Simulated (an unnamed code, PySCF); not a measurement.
For rock-salt KCl, PBE0 (plane waves, PAW; the unnamed code) gives:

lattice parameter a: 6.341 Å
bulk modulus: 17.2 GPa
cohesive energy: 3.16 eV/atom
band gap at the measured cell: 7.24 eV

Problem. What does Hartree–Fock (PySCF, GTH pseudopotentials, Gaussian basis) give for the same quantities?

Solution. 
- lattice constant a: 6.511 Å (rises by 2.7 %)
- bulk modulus: 15.3 GPa (drops by 11 %)
- cohesive energy: 2.64 eV/atom (shrinks by 0.52 eV/atom)
- band gap at the measured cell: 13.49 eV (increases by 6.25 eV)

For comparison: lattice constant a 6.248 Å (measured, low temperature, not corrected to a static lattice; as tabulated in Doll and Stoll (1997), arXiv:cond-mat/9707218); bulk modulus 19.7 GPa (measured, 4 K, not corrected to a static lattice; as tabulated in Doll and Stoll (1997), arXiv:cond-mat/9707218); cohesive energy 3.37 ± 0.007 eV/atom (measured, zero-point energy (Debye estimate) added; relative to neutral atoms; as tabulated in Doll and Stoll (1997), arXiv:cond-mat/9707218); band gap 8.5 eV (measured, temperature not stated, not corrected to a static lattice, sources range from 8.50 to 8.70; as tabulated in Koller et al. (2013), arXiv:1304.4470).

Changes are worked out from the printed values.

Unless a cell is named, each level is at its own relaxed cell (PBE0 31.88, Hartree–Fock 34.50 Å³/atom).

Density-functional gaps are differences of (generalised) Kohn–Sham levels.

The unnamed code's density-functional and Hartree–Fock values are scalar-relativistic unless marked +SOC, with PAW data made under PBE.
